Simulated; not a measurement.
# B₂H (doublet): the correlation ladder at scale of all distances = 0.882, 6-31G

How much of the correlation energy of B₂H (doublet) does each wave-function method recover here?

Computed with an electronic-structure code, Gaussian basis. Level: 6-31G, core rule «outside noble gas», up to 2 orbitals frozen.

The runs, in order: UHF; CCSD(T) on ROHF; CCSD(T) on UHF; BCCD(T) on ROHF; CISD; CCSDT(Q) on ROHF; CCSDT(Q) on UHF; CISDTQ; CCSDTQ on ROHF; CCSDTQ on UHF; CASSCF and MRCISD+Q, 3 electrons in 3 orbitals; CASSCF and NEVPT2, 3 electrons in 3 orbitals; CASSCF and MRCISD+Q, 7 electrons in 9 orbitals; CASSCF and MRCISD+Q(relaxed), 7 electrons in 9 orbitals; CASSCF and NEVPT2, 7 electrons in 9 orbitals; Full CI.

11 further runs of the same task are left out: 9 that didn't finish, 2 set aside as unsound or not needed.

## (1) The system

The geometry derives from a PBE0/def2-TZVP stationary point (not a proven minimum). All distances are scaled together.

3 atoms, charge 0, spin multiplicity 2.

Atoms are counted from 1 here; the program's logs count them from 0.

Bond lengths: B1–B2 1.343 Å, B1–H3 1.039 Å. Angles: B2–B1–H3 180.0°.

In the tables R marks a restricted open-shell determinant and U an unrestricted one; 'valence' is the active space of 7 electrons in 9 orbitals; 'pair' is the active space of 3 electrons in 3 orbitals; energies count from the table's Hartree-Fock row.

## (2) UHF

Contents of in.yaml:

```yaml
crystal:
  periodic: [false, false, false]
  atoms:
    - {symbol: B, position_ang: [0.000000, 0.000000, 0.101509]}
    - {symbol: B, position_ang: [0.000000, 0.000000, -1.241523]}
    - {symbol: H, position_ang: [0.000000, 0.000000, 1.140014]}
basis:
  gaussian: {orbitals: 6-31G}
magnetization: {spin_polarized: true, initial_magnetization: 1}
hamiltonian: {xc: hf}
output: {orbitals: {seedname: orbitals}}
```

On the command line:

```bash
dft run in.yaml --threads 1 --pin off --events-out ev --progress --plain --max-ram 2393MiB
```

The program printed, shortened:

```text
Functional definition: HF
  name "HF"
  cite "Fock, Z. Phys. 61, 126 (1930) doi:10.1007/BF01340294"
  parent pbe
[...]
284 factors; integrals over basis functions are off by at most 1.6e-4 eV
[...]
mean field -1352.44800087 eV, -49.7015473096 hartree, gradient 1.0e-5 eV, S^2 1.750912; 8 other end points of the search recorded, 0 dependent functions left out
reference -1352.44800087 eV, -49.7015473096 hartree; 6, 5 occupied and 14, 15 virtual orbitals, 284 factors
Total energy: -1352.44800087 eV, -49.7015473096 hartree
```

Run time: 0.24 s. Hardware: 1 thread of Arm Neoverse V1, shared host.

From the report: ⟨S²⟩ of the determinant 1.751 (pure doublet: 0.75). The determinant is far from a pure spin state, so its energy mixes those of several spin states (harmless only where they are near-degenerate, as at dissociation).

## (3) CCSD(T) on ROHF

Edit in.yaml of step 2 so:

```diff
@@ -8,4 +8,4 @@
   gaussian: {orbitals: 6-31G}
-magnetization: {spin_polarized: true, initial_magnetization: 1}
-hamiltonian: {xc: hf}
-output: {orbitals: {seedname: orbitals}}
+magnetization: {spin_polarized: false, initial_magnetization: 1}
+correlation: {method: ccsd_t, electrons: outside_noble_gas}
+output: {forces: true}
```

The command is unchanged.

The program printed, shortened:

```text
Functional definition: HF
  name "HF"
  cite "Fock, Z. Phys. 61, 126 (1930) doi:10.1007/BF01340294"
  parent pbe
[...]
284 factors; integrals over basis functions are off by at most 1.6e-4 eV
[...]
mean field -1351.43439111 eV, -49.6642978380 hartree, gradient 1.9e-6 eV, S^2 0.750000; 14 other end points of the search recorded, 0 dependent functions left out
[...]
perturbative correction -0.07226086 eV, -0.0026555378 hartree
[...]
Total energy: -1354.09449811 eV, -49.7620549675 hartree
Atom 0 at     0.000000     0.000000     0.101509 Å, force    -0.000000    -0.000000     5.876846 eV/Å
Atom 1 at     0.000000     0.000000    -1.241523 Å, force     0.000000    -0.000000   -11.505564 eV/Å
Atom 2 at     0.000000     0.000000     1.140014 Å, force    -0.000000     0.000000     5.628718 eV/Å
Dipole moment:    -0.000000     0.000000     0.078411 e Å
```

It took 1.1 s on 1 thread of Arm Neoverse V1, shared host.

From the report: correlation -2.6601 eV; T1 0.023; largest double amplitude 0.17.

## (4) CCSD(T) on UHF

Edit in.yaml of step 3 so:

```diff
@@ -8,3 +8,3 @@
   gaussian: {orbitals: 6-31G}
-magnetization: {spin_polarized: false, initial_magnetization: 1}
+magnetization: {spin_polarized: true, initial_magnetization: 1}
 correlation: {method: ccsd_t, electrons: outside_noble_gas}
```

The command is unchanged.

The program printed, shortened:

```text
Functional definition: HF
  name "HF"
  cite "Fock, Z. Phys. 61, 126 (1930) doi:10.1007/BF01340294"
  parent pbe
[...]
284 factors; integrals over basis functions are off by at most 1.6e-4 eV
[...]
mean field -1352.44800087 eV, -49.7015473096 hartree, gradient 1.8e-6 eV, S^2 1.750912; 15 other end points of the search recorded, 0 dependent functions left out
determinant -1352.44800087 eV, -49.7015473096 hartree, with singles and doubles -1354.87523408 eV, -49.7907464849 hartree
[...]
WARN: the results are in doubt because among natural orbitals full CI differs from the method by +1.341 eV
[...]
Total energy: -1355.40225655 eV, -49.8101142037 hartree
Atom 0 at     0.000000     0.000000     0.101509 Å, force     0.000000    -0.000000     4.774187 eV/Å
Atom 1 at     0.000000     0.000000    -1.241523 Å, force    -0.000000    -0.000000   -10.449921 eV/Å
Atom 2 at     0.000000     0.000000     1.140014 Å, force     0.000000     0.000000     5.675733 eV/Å
Dipole moment:    -0.000000     0.000000     0.134135 e Å
In doubt: among natural orbitals full CI differs from the method by +1.341 eV
```

Wall time 1.4 s (1 thread of Arm Neoverse V1, shared host).

From the report: ⟨S²⟩ of the determinant 1.751 (pure doublet: 0.75); correlation -2.9543 eV; T1 0.028; largest double amplitude 0.50. The determinant is far from a pure spin state, so its energy mixes those of several spin states (harmless only where they are near-degenerate, as at dissociation). Mind the lines of doubt at the end of the log.

## (5) BCCD(T) on ROHF

Edit in.yaml of step 4 so:

```diff
@@ -8,4 +8,3 @@
   gaussian: {orbitals: 6-31G}
-magnetization: {spin_polarized: true, initial_magnetization: 1}
-correlation: {method: ccsd_t, electrons: outside_noble_gas}
-output: {forces: true}
+magnetization: {spin_polarized: false, initial_magnetization: 1}
+correlation: {method: bccd_t, electrons: outside_noble_gas}
```

Launched as before.

The program printed, shortened:

```text
Functional definition: HF
  name "HF"
  cite "Fock, Z. Phys. 61, 126 (1930) doi:10.1007/BF01340294"
  parent pbe
[...]
284 factors; integrals over basis functions are off by at most 1.6e-4 eV
[...]
mean field -1351.43439111 eV, -49.6642978380 hartree, gradient 1.9e-6 eV, S^2 0.750000; 14 other end points of the search recorded, 0 dependent functions left out
[...]
reference -1351.43439111 eV, -49.6642978380 hartree; 4, 3 occupied and 14, 15 virtual orbitals, 284 factors
second order -1.86500157 eV of doubles, -0.02254208 eV of singles
cycle   1  -2.58913226 eV  change   -1.3e-3 eV  update   4.6e-3
[...]
cycle  13  -2.58609365 eV  change    6.0e-7 eV  update   2.2e-6
perturbative correction -0.07310220 eV, -0.0026864562 hartree
Total energy: -1354.09358695 eV, -49.7620214830 hartree
```

It took 1.1 s on 1 thread of Arm Neoverse V1, shared host.

From the report: correlation -2.6592 eV; largest double amplitude 0.17.

## (6) CISD

Edit in.yaml of step 5 so:

```diff
@@ -9,2 +9,2 @@
 magnetization: {spin_polarized: false, initial_magnetization: 1}
-correlation: {method: bccd_t, electrons: outside_noble_gas}
+correlation: {active_space: {ras: {orbitals: [3, 1, 14], electrons: 7, max_holes: 2, max_particles: 2}, fixed_orbitals: true}}
```

The command is unchanged.

The program printed, shortened:

```text
Functional definition: HF
  name "HF"
  cite "Fock, Z. Phys. 61, 126 (1930) doi:10.1007/BF01340294"
  parent pbe
[...]
284 factors; integrals over basis functions are off by at most 1.6e-4 eV
[...]
mean field -1351.43439111 eV, -49.6642978380 hartree, gradient 1.9e-6 eV, S^2 0.750000; 14 other end points of the search recorded, 0 dependent functions left out
reference -1351.43439111 eV, -49.6642978380 hartree; 6, 5 occupied and 14, 15 virtual orbitals, 284 factors
state -1353.91019161 eV, -49.7552818283 hartree
Total energy: -1353.91019161 eV, -49.7552818283 hartree
```

Wall time 0.6 s (1 thread of Arm Neoverse V1, shared host).

From the report: 1,466 determinants.

## (7) CCSDT(Q) on ROHF

Edit in.yaml of step 6 so:

```diff
@@ -9,2 +9,2 @@
 magnetization: {spin_polarized: false, initial_magnetization: 1}
-correlation: {active_space: {ras: {orbitals: [3, 1, 14], electrons: 7, max_holes: 2, max_particles: 2}, fixed_orbitals: true}}
+correlation: {method: ccsdt_q, electrons: outside_noble_gas}
```

Launched as before.

The program printed, shortened:

```text
Functional definition: HF
  name "HF"
  cite "Fock, Z. Phys. 61, 126 (1930) doi:10.1007/BF01340294"
  parent pbe
[...]
438 factors; integrals over basis functions are off by at most 1.3e-7 eV
[...]
mean field -1351.43439722 eV, -49.6642980626 hartree, gradient 1.9e-6 eV, S^2 0.750000; 12 other end points of the search recorded, 0 dependent functions left out
[...]
determinant -1351.43439722 eV, -49.6642980626 hartree, with singles and doubles -1354.01270055 eV, -49.7590489625 hartree
[...]
reference -1351.43439722 eV, -49.6642980626 hartree; 4, 3 occupied and 14, 15 virtual orbitals, 438 factors
second order -1.86501794 eV of doubles, -0.02254218 eV of singles
cycle   1  -2.31229349 eV  change   -4.2e-1 eV  update   6.6e-2
[...]
cycle  26  -2.77253493 eV  change   -3.3e-7 eV  update   1.4e-7
perturbative correction -0.02803400 eV, -0.0010302305 hartree
WARN: these amplitudes may be one of several solutions (largest doubles amplitude 0.89, level shift 0.00 eV)
Total energy: -1354.23496615 eV, -49.7672170727 hartree
```

It took 3.8 s on 1 thread of Arm Neoverse V1, shared host.

From the report: correlation -2.8006 eV; T1 0.022; largest double amplitude 0.89. The report flags that the cluster equations may have other roots.

## (8) CCSDT(Q) on UHF

Edit in.yaml of step 7 so:

```diff
@@ -8,3 +8,3 @@
   gaussian: {orbitals: 6-31G}
-magnetization: {spin_polarized: false, initial_magnetization: 1}
+magnetization: {spin_polarized: true, initial_magnetization: 1}
 correlation: {method: ccsdt_q, electrons: outside_noble_gas}
```

Same command.

The program printed, shortened:

```text
Functional definition: HF
  name "HF"
  cite "Fock, Z. Phys. 61, 126 (1930) doi:10.1007/BF01340294"
  parent pbe
[...]
438 factors; integrals over basis functions are off by at most 1.3e-7 eV
[...]
mean field -1352.44802033 eV, -49.7015480248 hartree, gradient 1.8e-6 eV, S^2 1.750912; 15 other end points of the search recorded, 0 dependent functions left out
determinant -1352.44802033 eV, -49.7015480248 hartree, with singles and doubles -1354.87526225 eV, -49.7907475201 hartree
[...]
second order -1.60419063 eV of doubles, -0.00000000 eV of singles
cycle   1  -1.97301981 eV  change   -3.7e-1 eV  update   6.1e-2
[...]
perturbative correction -0.02178575 eV, -0.0008006117 hartree
the amplitudes ended above the screening CCSD energy; trying again from the screening CCSD amplitudes
[...]
cycle  27  -3.12555899 eV  change   -1.6e-7 eV  update   2.3e-7
WARN: the amplitudes ended 0.831 eV above the screening CCSD of this reference; a lower solution may exist
WARN: these amplitudes may be one of several solutions (largest doubles amplitude 0.92, level shift 0.00 eV)
Total energy: -1354.23448583 eV, -49.7671994213 hartree
```

It took 5.5 s on 1 thread of Arm Neoverse V1, shared host.

From the report: ⟨S²⟩ of the determinant 1.751 (pure doublet: 0.75); correlation -1.7865 eV; T1 0.017; largest double amplitude 0.92. The determinant is far from a pure spin state, so its energy mixes those of several spin states (harmless only where they are near-degenerate, as at dissociation). The report flags that the cluster equations may have other roots.

## (9) CISDTQ

Edit in.yaml of step 8 so:

```diff
@@ -8,3 +8,3 @@
   gaussian: {orbitals: 6-31G}
-magnetization: {spin_polarized: true, initial_magnetization: 1}
-correlation: {method: ccsdt_q, electrons: outside_noble_gas}
+magnetization: {spin_polarized: false, initial_magnetization: 1}
+correlation: {active_space: {ras: {orbitals: [3, 1, 14], electrons: 7, max_holes: 4, max_particles: 4}, fixed_orbitals: true}}
```

The command is unchanged.

The program printed, shortened:

```text
Functional definition: HF
  name "HF"
  cite "Fock, Z. Phys. 61, 126 (1930) doi:10.1007/BF01340294"
  parent pbe
[...]
284 factors; integrals over basis functions are off by at most 1.6e-4 eV
[...]
mean field -1351.43439111 eV, -49.6642978380 hartree, gradient 1.9e-6 eV, S^2 0.750000; 14 other end points of the search recorded, 0 dependent functions left out
reference -1351.43439111 eV, -49.6642978380 hartree; 6, 5 occupied and 14, 15 virtual orbitals, 284 factors
state -1354.21439625 eV, -49.7664611427 hartree
Total energy: -1354.21439625 eV, -49.7664611427 hartree
```

Wall time 2.6 s (1 thread of Arm Neoverse V1, shared host).

From the report: 97,335 determinants.

## (10) CCSDTQ on ROHF

Edit in.yaml of step 9 so:

```diff
@@ -9,2 +9,2 @@
 magnetization: {spin_polarized: false, initial_magnetization: 1}
-correlation: {active_space: {ras: {orbitals: [3, 1, 14], electrons: 7, max_holes: 4, max_particles: 4}, fixed_orbitals: true}}
+correlation: {method: ccsdtq, electrons: outside_noble_gas}
```

The command is unchanged.

The program printed, shortened:

```text
Functional definition: HF
  name "HF"
  cite "Fock, Z. Phys. 61, 126 (1930) doi:10.1007/BF01340294"
  parent pbe
[...]
438 factors; integrals over basis functions are off by at most 1.3e-7 eV
[...]
mean field -1351.43439722 eV, -49.6642980626 hartree, gradient 1.9e-6 eV, S^2 0.750000; 12 other end points of the search recorded, 0 dependent functions left out
[...]
determinant -1351.43439722 eV, -49.6642980626 hartree, with singles and doubles -1354.01270055 eV, -49.7590489625 hartree
[...]
reference -1351.43439722 eV, -49.6642980626 hartree; 4, 3 occupied and 14, 15 virtual orbitals, 438 factors
second order -1.86501794 eV of doubles, -0.02254218 eV of singles
cycle   1  -2.31229349 eV  change   -4.2e-1 eV  update   6.6e-2
[...]
cycle  31  -2.79591439 eV  change   -9.7e-8 eV  update   1.0e-7
WARN: these amplitudes may be one of several solutions (largest doubles amplitude 0.98, level shift 0.00 eV)
Total energy: -1354.23031161 eV, -49.7670460214 hartree
```

Run time: 24 s. Hardware: 1 thread of Arm Neoverse V1, shared host.

From the report: correlation -2.7959 eV; T1 0.022; largest double amplitude 0.98. The report flags that the cluster equations may have other roots.

(Continued in part 2 of 3.)
